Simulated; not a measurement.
RbCl (rock salt, space group No. 225), the unnamed program at the r²SCAN level (PAW), all energies at zero smearing, with the estimated change up to a 700 eV cutoff added, with one set of potentials and settings (totals compare only within such a set). Cell of 2 atoms (1 Rb, 1 Cl): -4365.967 eV.

```tsv
element	reference phase	E (eV/atom)
Rb	Cmcm, 2 atoms in the cell	-3278.0015
Cl	Cmce, 4 atoms in the cell	-1083.6259
```

Formation energy per atom, worked out: (-4365.967 − 1×(-3278.0015) − 1×(-1083.6259))/2 = -2.170 eV/atom (-209 kJ per mol of atoms), at 0 K, without zero-point energy or fitted corrections.

Measured, for comparison: ΔH_f (eV/atom) -2.26 [room temperature; 298 K; as given in Yubo Zhang, Daniil A. Kitchaev, Julia Yang et al., npj Computational Materials (2018), doi:10.1038/s41524-018-0065-z] against -2.17. The calculation is for a static lattice.

Space group Fm-3m (rock salt). Symmetry was held in the r²SCAN relaxation; phonons on a q-mesh show no instability. The references are the lowest solids computed at this level, not always the standard phases (solids in place of the gases).

Potentials: the later of the program's two PAW sets.
